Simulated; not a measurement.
**CH₃N (triplet): PBE, BLYP, r2SCAN, B97M-V, PBE0, B3LYP over vertical spin and charge gaps, def2-QZVPP**

How well do these functionals follow the top wave-function level for CH₃N (triplet) over vertical spin and charge gaps?

Computed with an electronic-structure code, Gaussian basis. Level: def2-QZVPP, all electrons in the functionals.

Plan: PBE, BLYP, r2SCAN, B97M-V, PBE0, B3LYP, at charge 0, triplet; charge 0, singlet; charge 0, quintet; charge 1, doublet; charge 1, quartet.

2 further runs of the same task are left out: 2 set aside as unsound or not needed.

## Step 1: The system

The geometry is a PBE0/def2-TZVP stationary point (not a proven minimum).

5 atoms, charge 0, spin multiplicity 3.

Atoms are counted from 1 here; the program's logs count them from 0.

Bond lengths: N1–C2 1.403 Å, C2–H3 1.101 Å, C2–H4 1.101 Å, C2–H5 1.101 Å. Angles: N1–C2–H3 110.9°, N1–C2–H4 110.9°, N1–C2–H5 110.9°, H3–C2–H4 108.0°, H3–C2–H5 108.0°, H4–C2–H5 108.0°.

Coordinates:

```
N    -0.76733    0.00723    0.00720
C     0.63594   -0.00599   -0.00597
H     1.01875   -1.03785   -0.00456
H     1.04160    0.50872    0.87822
H     1.02481    0.50007   -0.90261
```

No dispersion term is added; B97M-V holds VV10 nonlocal correlation. B3LYP takes the VWN-RPA correlation.

The geometry shown and the zero of energy belong to the point charge 0, triplet. The yardstick, UCCSD(T), and other wave-function levels (R restricted, U unrestricted, valence and pair active spaces) come from earlier runs.

## Step 2: PBE, charge 0, triplet

in.yaml reads:

```yaml
crystal:
  periodic: [false, false, false]
  atoms:
    - {symbol: N, position_ang: [-0.767330, 0.007230, 0.007201]}
    - {symbol: C, position_ang: [0.635942, -0.005992, -0.005968]}
    - {symbol: H, position_ang: [1.018747, -1.037854, -0.004565]}
    - {symbol: H, position_ang: [1.041604, 0.508718, 0.878222]}
    - {symbol: H, position_ang: [1.024810, 0.500066, -0.902610]}
basis:
  gaussian: {orbitals: "def2-QZVPP.json"}
magnetization: {spin_polarized: true, initial_magnetization: 2}
hamiltonian: {xc: {name: PBE}}
output: {orbitals: {seedname: orbitals}}
```

On the command line:

```
> dft run in.yaml --threads 1 --pin off --events-out ev --progress --plain --max-ram 2393MiB
```

Output, shortened:

```text
Functional definition: PBE
  name "PBE"
  cite "Perdew, Burke & Ernzerhof, Phys. Rev. Lett. 77, 3865 (1996) doi:10.1103/PhysRevLett.77.3865"
  parent pbe
[...]
536 factors; their error is unknown
[...]
mean field -2570.56943729 eV, -94.4666844259 hartree, gradient 1.9e-5 eV, S^2 2.006056; 0 other end points of the search recorded, 0 dependent functions left out
reference -2570.56947591 eV, -94.4666858452 hartree; 9, 7 occupied and 195, 197 virtual orbitals, 536 factors
Total energy: -2570.56947591 eV, -94.4666858452 hartree
```

Wall time 4 s (1 thread of Intel Xeon Platinum 8259CL at 2.50GHz, shared host); peak memory 0.28 GiB.

From the report: ⟨S²⟩ of the determinant 2.006 (pure triplet: 2.00).

## Step 3: PBE, charge 0, singlet

Edit in.yaml of step 2 so:

```diff
@@ -10,3 +10,3 @@
   gaussian: {orbitals: "def2-QZVPP.json"}
-magnetization: {spin_polarized: true, initial_magnetization: 2}
+magnetization: {spin_polarized: true, initial_magnetization: 0}
 hamiltonian: {xc: {name: PBE}}
```

The command is unchanged.

Output, shortened:

```text
Functional definition: PBE
  name "PBE"
  cite "Perdew, Burke & Ernzerhof, Phys. Rev. Lett. 77, 3865 (1996) doi:10.1103/PhysRevLett.77.3865"
  parent pbe
[...]
536 factors; their error is unknown
[...]
mean field -2570.09863785 eV, -94.4493828656 hartree, gradient 2.7e-6 eV, S^2 1.003913; 7 other end points of the search recorded, 0 dependent functions left out
reference -2570.09867566 eV, -94.4493842551 hartree; 8, 8 occupied and 196, 196 virtual orbitals, 536 factors
Total energy: -2570.09867566 eV, -94.4493842551 hartree
```

It took 32 s on 1 thread of Intel Xeon Platinum 8259CL at 2.50GHz, shared host; peak memory 0.39 GiB.

From the report: ⟨S²⟩ of the determinant 1.004 (pure singlet: 0.00). The determinant is far from a pure spin state, so its energy mixes those of several spin states (harmless only where they are near-degenerate, as at dissociation).

From charge 0, triplet: +0.471 eV.

## Step 4: PBE, charge 0, quintet

Edit in.yaml of step 3 so:

```diff
@@ -10,3 +10,3 @@
   gaussian: {orbitals: "def2-QZVPP.json"}
-magnetization: {spin_polarized: true, initial_magnetization: 0}
+magnetization: {spin_polarized: true, initial_magnetization: 4}
 hamiltonian: {xc: {name: PBE}}
```

Launched as before.

Output, shortened:

```text
Functional definition: PBE
  name "PBE"
  cite "Perdew, Burke & Ernzerhof, Phys. Rev. Lett. 77, 3865 (1996) doi:10.1103/PhysRevLett.77.3865"
  parent pbe
[...]
536 factors; their error is unknown
[...]
mean field -2561.62709562 eV, -94.1380594307 hartree, gradient 7.5e-5 eV, S^2 6.005529; 5 other end points of the search recorded, 0 dependent functions left out
reference -2561.62713121 eV, -94.1380607388 hartree; 10, 6 occupied and 194, 198 virtual orbitals, 536 factors
Total energy: -2561.62713121 eV, -94.1380607388 hartree
```

Wall time 17 s (1 thread of Intel Xeon Platinum 8259CL at 2.50GHz, shared host); peak memory 0.4 GiB.

From the report: ⟨S²⟩ of the determinant 6.006 (pure quintet: 6.00).

From charge 0, triplet: +8.942 eV.

## Step 5: PBE, charge 1, doublet

Edit in.yaml of step 4 so:

```diff
@@ -10,3 +10,4 @@
   gaussian: {orbitals: "def2-QZVPP.json"}
-magnetization: {spin_polarized: true, initial_magnetization: 4}
+total_charge: 1
+magnetization: {spin_polarized: true, initial_magnetization: 1}
 hamiltonian: {xc: {name: PBE}}
```

Launched as before.

Output, shortened:

```text
Functional definition: PBE
  name "PBE"
  cite "Perdew, Burke & Ernzerhof, Phys. Rev. Lett. 77, 3865 (1996) doi:10.1103/PhysRevLett.77.3865"
  parent pbe
[...]
536 factors; their error is unknown
[...]
mean field -2559.83483133 eV, -94.0721949331 hartree, gradient 3.6e-6 eV, S^2 0.756433; 6 other end points of the search recorded, 0 dependent functions left out
reference -2559.83486217 eV, -94.0721960663 hartree; 8, 7 occupied and 196, 197 virtual orbitals, 536 factors
Total energy: -2559.83486217 eV, -94.0721960663 hartree
```

Wall time 23 s (1 thread of Intel Xeon Platinum 8259CL at 2.50GHz, shared host); peak memory 0.35 GiB.

From the report: ⟨S²⟩ of the determinant 0.756 (pure doublet: 0.75).

From charge 0, triplet: +10.735 eV.

## Step 6: PBE, charge 1, quartet

Edit in.yaml of step 5 so:

```diff
@@ -11,3 +11,3 @@
 total_charge: 1
-magnetization: {spin_polarized: true, initial_magnetization: 1}
+magnetization: {spin_polarized: true, initial_magnetization: 3}
 hamiltonian: {xc: {name: PBE}}
```

Launched as before.

Output, shortened:

```text
Functional definition: PBE
  name "PBE"
  cite "Perdew, Burke & Ernzerhof, Phys. Rev. Lett. 77, 3865 (1996) doi:10.1103/PhysRevLett.77.3865"
  parent pbe
[...]
536 factors; their error is unknown
[...]
mean field -2558.23279879 eV, -94.0133213232 hartree, gradient 1.9e-5 eV, S^2 3.754282; 0 other end points of the search recorded, 0 dependent functions left out
reference -2558.23283204 eV, -94.0133225448 hartree; 9, 6 occupied and 195, 198 virtual orbitals, 536 factors
Total energy: -2558.23283204 eV, -94.0133225448 hartree
```

Run time: 4.5 s. Hardware: 1 thread of Intel Xeon Platinum 8259CL at 2.50GHz, shared host; peak memory 0.28 GiB.

From the report: ⟨S²⟩ of the determinant 3.754 (pure quartet: 3.75).

From charge 0, triplet: +12.337 eV.

## Step 7: BLYP, charge 0, triplet

Edit in.yaml of step 6 so:

```diff
@@ -10,5 +10,3 @@
   gaussian: {orbitals: "def2-QZVPP.json"}
-total_charge: 1
-magnetization: {spin_polarized: true, initial_magnetization: 3}
-hamiltonian: {xc: {name: PBE}}
-output: {orbitals: {seedname: orbitals}}
+magnetization: {spin_polarized: true, initial_magnetization: 2}
+hamiltonian: {xc: {name: BLYP}}
```

Same command.

Output, shortened:

```text
Functional definition: BLYP
  name "BLYP"
  cite "Becke, Phys. Rev. A 38, 3098 (1988) doi:10.1103/PhysRevA.38.3098"
  cite "Lee, Yang & Parr, Phys. Rev. B 37, 785 (1988) doi:10.1103/PhysRevB.37.785"
[...]
536 factors; their error is unknown
[...]
mean field -2573.02350573 eV, -94.5568697776 hartree, gradient 1.8e-5 eV, S^2 2.005956; 0 other end points of the search recorded, 0 dependent functions left out
reference -2573.02379195 eV, -94.5568802961 hartree; 9, 7 occupied and 195, 197 virtual orbitals, 536 factors
Total energy: -2573.02379195 eV, -94.5568802961 hartree
```

Run time: 4 s. Hardware: 1 thread of Intel Xeon Platinum 8259CL at 2.50GHz, shared host; peak memory 0.28 GiB.

From the report: ⟨S²⟩ of the determinant 2.006 (pure triplet: 2.00).

## Step 8: BLYP, charge 0, singlet

Edit in.yaml of step 7 so:

```diff
@@ -10,3 +10,3 @@
   gaussian: {orbitals: "def2-QZVPP.json"}
-magnetization: {spin_polarized: true, initial_magnetization: 2}
+magnetization: {spin_polarized: true, initial_magnetization: 0}
 hamiltonian: {xc: {name: BLYP}}
```

Same command.

Output, shortened:

```text
Functional definition: BLYP
  name "BLYP"
  cite "Becke, Phys. Rev. A 38, 3098 (1988) doi:10.1103/PhysRevA.38.3098"
  cite "Lee, Yang & Parr, Phys. Rev. B 37, 785 (1988) doi:10.1103/PhysRevB.37.785"
[...]
536 factors; their error is unknown
[...]
mean field -2572.58951331 eV, -94.5409208505 hartree, gradient 2.4e-6 eV, S^2 1.003507; 7 other end points of the search recorded, 0 dependent functions left out
reference -2572.58979664 eV, -94.5409312625 hartree; 8, 8 occupied and 196, 196 virtual orbitals, 536 factors
Total energy: -2572.58979664 eV, -94.5409312625 hartree
```

It took 37 s on 1 thread of Intel Xeon Platinum 8259CL at 2.50GHz, shared host; peak memory 0.39 GiB.

From the report: ⟨S²⟩ of the determinant 1.004 (pure singlet: 0.00). The determinant is far from a pure spin state, so its energy mixes those of several spin states (harmless only where they are near-degenerate, as at dissociation).

From charge 0, triplet: +0.434 eV.

## Step 9: BLYP, charge 0, quintet

Edit in.yaml of step 8 so:

```diff
@@ -10,3 +10,3 @@
   gaussian: {orbitals: "def2-QZVPP.json"}
-magnetization: {spin_polarized: true, initial_magnetization: 0}
+magnetization: {spin_polarized: true, initial_magnetization: 4}
 hamiltonian: {xc: {name: BLYP}}
```

Launched as before.

Output, shortened:

```text
Functional definition: BLYP
  name "BLYP"
  cite "Becke, Phys. Rev. A 38, 3098 (1988) doi:10.1103/PhysRevA.38.3098"
  cite "Lee, Yang & Parr, Phys. Rev. B 37, 785 (1988) doi:10.1103/PhysRevB.37.785"
[...]
536 factors; their error is unknown
[...]
mean field -2564.02179280 eV, -94.2260629292 hartree, gradient 8.5e-5 eV, S^2 6.005652; 4 other end points of the search recorded, 0 dependent functions left out
reference -2564.02206222 eV, -94.2260728299 hartree; 10, 6 occupied and 194, 198 virtual orbitals, 536 factors
Total energy: -2564.02206222 eV, -94.2260728299 hartree
```

Wall time 19 s (1 thread of Intel Xeon Platinum 8259CL at 2.50GHz, shared host); peak memory 0.4 GiB.

From the report: ⟨S²⟩ of the determinant 6.006 (pure quintet: 6.00).

From charge 0, triplet: +9.002 eV.

## Step 10: BLYP, charge 1, doublet

Edit in.yaml of step 9 so:

```diff
@@ -10,3 +10,4 @@
   gaussian: {orbitals: "def2-QZVPP.json"}
-magnetization: {spin_polarized: true, initial_magnetization: 4}
+total_charge: 1
+magnetization: {spin_polarized: true, initial_magnetization: 1}
 hamiltonian: {xc: {name: BLYP}}
```

The command is unchanged.

Output, shortened:

```text
Functional definition: BLYP
  name "BLYP"
  cite "Becke, Phys. Rev. A 38, 3098 (1988) doi:10.1103/PhysRevA.38.3098"
  cite "Lee, Yang & Parr, Phys. Rev. B 37, 785 (1988) doi:10.1103/PhysRevB.37.785"
[...]
536 factors; their error is unknown
[...]
mean field -2562.42756372 eV, -94.1674760909 hartree, gradient 4.8e-6 eV, S^2 0.755572; 6 other end points of the search recorded, 0 dependent functions left out
reference -2562.42780607 eV, -94.1674849971 hartree; 8, 7 occupied and 196, 197 virtual orbitals, 536 factors
Total energy: -2562.42780607 eV, -94.1674849971 hartree
```

Wall time 24 s (1 thread of Intel Xeon Platinum 8259CL at 2.50GHz, shared host); peak memory 0.35 GiB.

From the report: ⟨S²⟩ of the determinant 0.756 (pure doublet: 0.75).

From charge 0, triplet: +10.596 eV.

## Step 11: BLYP, charge 1, quartet

Edit in.yaml of step 10 so:

```diff
@@ -11,3 +11,3 @@
 total_charge: 1
-magnetization: {spin_polarized: true, initial_magnetization: 1}
+magnetization: {spin_polarized: true, initial_magnetization: 3}
 hamiltonian: {xc: {name: BLYP}}
```

The command is unchanged.

Output, shortened:

```text
Functional definition: BLYP
  name "BLYP"
  cite "Becke, Phys. Rev. A 38, 3098 (1988) doi:10.1103/PhysRevA.38.3098"
  cite "Lee, Yang & Parr, Phys. Rev. B 37, 785 (1988) doi:10.1103/PhysRevB.37.785"
[...]
536 factors; their error is unknown
[...]
mean field -2560.67925858 eV, -94.1032270621 hartree, gradient 3.5e-5 eV, S^2 3.754591; 0 other end points of the search recorded, 0 dependent functions left out
reference -2560.67950621 eV, -94.1032361623 hartree; 9, 6 occupied and 195, 198 virtual orbitals, 536 factors
Total energy: -2560.67950621 eV, -94.1032361623 hartree
```

Run time: 4.8 s. Hardware: 1 thread of Intel Xeon Platinum 8259CL at 2.50GHz, shared host; peak memory 0.28 GiB.

From the report: ⟨S²⟩ of the determinant 3.755 (pure quartet: 3.75).

From charge 0, triplet: +12.344 eV.

## Step 12: r2SCAN, charge 0, triplet

Edit in.yaml of step 11 so:

```diff
@@ -10,4 +10,3 @@
   gaussian: {orbitals: "def2-QZVPP.json"}
-total_charge: 1
-magnetization: {spin_polarized: true, initial_magnetization: 3}
-hamiltonian: {xc: {name: BLYP}}
+magnetization: {spin_polarized: true, initial_magnetization: 2}
+hamiltonian: {xc: {name: r2SCAN}}
```

Same command.

Output, shortened:

```text
Functional definition: r2SCAN
  name "r2SCAN"
  cite "Furness, Kaplan, Ning, Perdew & Sun, J. Phys. Chem. Lett. 11, 8208 (2020) doi:10.1021/acs.jpclett.0c02405"
  cite "Furness, Kaplan, Ning, Perdew & Sun, J. Phys. Chem. Lett. 11, 9248 (2020) doi:10.1021/acs.jpclett.0c03077"
  parent r2scan
[...]
536 factors; their error is unknown
[...]
mean field -2572.50965847 eV, -94.5379862391 hartree, gradient 3.3e-5 eV, S^2 2.012312; 0 other end points of the search recorded, 0 dependent functions left out
reference -2572.50967140 eV, -94.5379867142 hartree; 9, 7 occupied and 195, 197 virtual orbitals, 536 factors
Total energy: -2572.50967140 eV, -94.5379867142 hartree
```

It took 7 s on 1 thread of Intel Xeon Platinum 8259CL at 2.50GHz, shared host; peak memory 0.31 GiB.

From the report: ⟨S²⟩ of the determinant 2.012 (pure triplet: 2.00).

## Step 13: r2SCAN, charge 0, singlet

Edit in.yaml of step 12 so:

```diff
@@ -10,3 +10,3 @@
   gaussian: {orbitals: "def2-QZVPP.json"}
-magnetization: {spin_polarized: true, initial_magnetization: 2}
+magnetization: {spin_polarized: true, initial_magnetization: 0}
 hamiltonian: {xc: {name: r2SCAN}}
```

Same command.

Output, shortened:

```text
Functional definition: r2SCAN
  name "r2SCAN"
  cite "Furness, Kaplan, Ning, Perdew & Sun, J. Phys. Chem. Lett. 11, 8208 (2020) doi:10.1021/acs.jpclett.0c02405"
  cite "Furness, Kaplan, Ning, Perdew & Sun, J. Phys. Chem. Lett. 11, 9248 (2020) doi:10.1021/acs.jpclett.0c03077"
  parent r2scan
[...]
536 factors; their error is unknown
[...]
mean field -2572.04704671 eV, -94.5209855705 hartree, gradient 1.0e-6 eV, S^2 1.008426; 9 other end points of the search recorded, 0 dependent functions left out
reference -2572.04705958 eV, -94.5209860433 hartree; 8, 8 occupied and 196, 196 virtual orbitals, 536 factors
Total energy: -2572.04705958 eV, -94.5209860433 hartree
```

Wall time 80 s (1 thread of Intel Xeon Platinum 8259CL at 2.50GHz, shared host); peak memory 0.41 GiB.

From the report: ⟨S²⟩ of the determinant 1.008 (pure singlet: 0.00). The determinant is far from a pure spin state, so its energy mixes those of several spin states (harmless only where they are near-degenerate, as at dissociation).

From charge 0, triplet: +0.463 eV.

## Step 14: r2SCAN, charge 0, quintet

Edit in.yaml of step 13 so:

```diff
@@ -10,3 +10,3 @@
   gaussian: {orbitals: "def2-QZVPP.json"}
-magnetization: {spin_polarized: true, initial_magnetization: 0}
+magnetization: {spin_polarized: true, initial_magnetization: 4}
 hamiltonian: {xc: {name: r2SCAN}}
```

Launched as before.

Output, shortened:

```text
Functional definition: r2SCAN
  name "r2SCAN"
  cite "Furness, Kaplan, Ning, Perdew & Sun, J. Phys. Chem. Lett. 11, 8208 (2020) doi:10.1021/acs.jpclett.0c02405"
  cite "Furness, Kaplan, Ning, Perdew & Sun, J. Phys. Chem. Lett. 11, 9248 (2020) doi:10.1021/acs.jpclett.0c03077"
  parent r2scan
[...]
536 factors; their error is unknown
[...]
mean field -2563.54446136 eV, -94.2085213223 hartree, gradient 7.7e-5 eV, S^2 6.012135; 1 other end points of the search recorded, 0 dependent functions left out
reference -2563.54447472 eV, -94.2085218132 hartree; 10, 6 occupied and 194, 198 virtual orbitals, 536 factors
Total energy: -2563.54447472 eV, -94.2085218132 hartree
```

It took 11 s on 1 thread of Intel Xeon Platinum 8259CL at 2.50GHz, shared host; peak memory 0.37 GiB.

From the report: ⟨S²⟩ of the determinant 6.012 (pure quintet: 6.00).

From charge 0, triplet: +8.965 eV.

## Step 15: r2SCAN, charge 1, doublet

Edit in.yaml of step 14 so:

```diff
@@ -10,3 +10,4 @@
   gaussian: {orbitals: "def2-QZVPP.json"}
-magnetization: {spin_polarized: true, initial_magnetization: 4}
+total_charge: 1
+magnetization: {spin_polarized: true, initial_magnetization: 1}
 hamiltonian: {xc: {name: r2SCAN}}
```

The command is unchanged.

Output, shortened:

```text
Functional definition: r2SCAN
  name "r2SCAN"
  cite "Furness, Kaplan, Ning, Perdew & Sun, J. Phys. Chem. Lett. 11, 8208 (2020) doi:10.1021/acs.jpclett.0c02405"
  cite "Furness, Kaplan, Ning, Perdew & Sun, J. Phys. Chem. Lett. 11, 9248 (2020) doi:10.1021/acs.jpclett.0c03077"
  parent r2scan
[...]
536 factors; their error is unknown
[...]
mean field -2561.48949096 eV, -94.1330025530 hartree, gradient 6.9e-6 eV, S^2 0.760188; 7 other end points of the search recorded, 0 dependent functions left out
reference -2561.48950048 eV, -94.1330029028 hartree; 8, 7 occupied and 196, 197 virtual orbitals, 536 factors
Total energy: -2561.48950048 eV, -94.1330029028 hartree
```

Wall time 49 s (1 thread of Intel Xeon Platinum 8259CL at 2.50GHz, shared host); peak memory 0.4 GiB.

From the report: ⟨S²⟩ of the determinant 0.760 (pure doublet: 0.75).

From charge 0, triplet: +11.020 eV.

## Step 16: r2SCAN, charge 1, quartet

Edit in.yaml of step 15 so:

```diff
@@ -11,3 +11,3 @@
 total_charge: 1
-magnetization: {spin_polarized: true, initial_magnetization: 1}
+magnetization: {spin_polarized: true, initial_magnetization: 3}
 hamiltonian: {xc: {name: r2SCAN}}
```

Same command.

Output, shortened:

```text
Functional definition: r2SCAN
  name "r2SCAN"
  cite "Furness, Kaplan, Ning, Perdew & Sun, J. Phys. Chem. Lett. 11, 8208 (2020) doi:10.1021/acs.jpclett.0c02405"
  cite "Furness, Kaplan, Ning, Perdew & Sun, J. Phys. Chem. Lett. 11, 9248 (2020) doi:10.1021/acs.jpclett.0c03077"
  parent r2scan
[...]
536 factors; their error is unknown
[...]
mean field -2560.33926332 eV, -94.0907324666 hartree, gradient 6.1e-5 eV, S^2 3.759006; 0 other end points of the search recorded, 0 dependent functions left out
reference -2560.33927345 eV, -94.0907328389 hartree; 9, 6 occupied and 195, 198 virtual orbitals, 536 factors
Total energy: -2560.33927345 eV, -94.0907328389 hartree
```

Wall time 6.5 s (1 thread of Intel Xeon Platinum 8259CL at 2.50GHz, shared host); peak memory 0.31 GiB.

From the report: ⟨S²⟩ of the determinant 3.759 (pure quartet: 3.75).

From charge 0, triplet: +12.170 eV.

## Step 17: B97M-V, charge 0, triplet

Edit in.yaml of step 16 so:

```diff
@@ -10,4 +10,3 @@
   gaussian: {orbitals: "def2-QZVPP.json"}
-total_charge: 1
-magnetization: {spin_polarized: true, initial_magnetization: 3}
-hamiltonian: {xc: {name: r2SCAN}}
+magnetization: {spin_polarized: true, initial_magnetization: 2}
+hamiltonian: {xc: {name: B97M-V}}
```

Launched as before.

Output, shortened:

```text
Functional definition: B97M-V
  name "B97M-V"
  cite "Mardirossian & Head-Gordon, J. Chem. Phys. 142, 074111 (2015) doi:10.1063/1.4907719"
  cite "Becke, J. Chem. Phys. 107, 8554 (1997) doi:10.1063/1.475007"
  cite "Vydrov & Van Voorhis, J. Chem. Phys. 133, 244103 (2010) doi:10.1063/1.3521275"
  # Of w^i u^j: cxij and so on, Table III.
[...]
  gx(w, u) = cx00 + cx01*u + cx02*u^2 + (cx10 + cx11*u)*w
[...]
  gos(w, u) = cos00 + cos01*u + cos03*u^3 + cos10*w + cos32*w^3*u^2
[...]
      + integral(e_c_pw_mod_opposite_spin*gos(b97_w_opposite, b97_u_opposite)) + vv10(b, c)
536 factors; their error is unknown
[...]
mean field -2573.68986018 eV, -94.5813578518 hartree, gradient 1.9e-5 eV, S^2 2.010880; 0 other end points of the search recorded, 0 dependent functions left out
reference -2573.68991329 eV, -94.5813598036 hartree; 9, 7 occupied and 195, 197 virtual orbitals, 536 factors
Total energy: -2573.68991329 eV, -94.5813598036 hartree
```

It took 12 s on 1 thread of Intel Xeon Platinum 8259CL at 2.50GHz, shared host; peak memory 0.36 GiB.

From the report: ⟨S²⟩ of the determinant 2.011 (pure triplet: 2.00).

## Step 18: B97M-V, charge 0, singlet

Edit in.yaml of step 17 so:

```diff
@@ -10,3 +10,3 @@
   gaussian: {orbitals: "def2-QZVPP.json"}
-magnetization: {spin_polarized: true, initial_magnetization: 2}
+magnetization: {spin_polarized: true, initial_magnetization: 0}
 hamiltonian: {xc: {name: B97M-V}}
```

The command is unchanged.

Output, shortened:

```text
Functional definition: B97M-V
  name "B97M-V"
  cite "Mardirossian & Head-Gordon, J. Chem. Phys. 142, 074111 (2015) doi:10.1063/1.4907719"
  cite "Becke, J. Chem. Phys. 107, 8554 (1997) doi:10.1063/1.475007"
  cite "Vydrov & Van Voorhis, J. Chem. Phys. 133, 244103 (2010) doi:10.1063/1.3521275"
  # Of w^i u^j: cxij and so on, Table III.
[...]
  gx(w, u) = cx00 + cx01*u + cx02*u^2 + (cx10 + cx11*u)*w
[...]
  gos(w, u) = cos00 + cos01*u + cos03*u^3 + cos10*w + cos32*w^3*u^2
[...]
      + integral(e_c_pw_mod_opposite_spin*gos(b97_w_opposite, b97_u_opposite)) + vv10(b, c)
536 factors; their error is unknown
[...]
mean field -2573.08518808 eV, -94.5591365622 hartree, gradient 3.5e-6 eV, S^2 1.005539; 7 other end points of the search recorded, 0 dependent functions left out
reference -2573.08524108 eV, -94.5591385097 hartree; 8, 8 occupied and 196, 196 virtual orbitals, 536 factors
Total energy: -2573.08524108 eV, -94.5591385097 hartree
```

Run time: 67 s. Hardware: 1 thread of Intel Xeon Platinum 8259CL at 2.50GHz, shared host; peak memory 0.46 GiB.

From the report: ⟨S²⟩ of the determinant 1.006 (pure singlet: 0.00). The determinant is far from a pure spin state, so its energy mixes those of several spin states (harmless only where they are near-degenerate, as at dissociation).

From charge 0, triplet: +0.605 eV.

(Continued in part 2 of 2.)
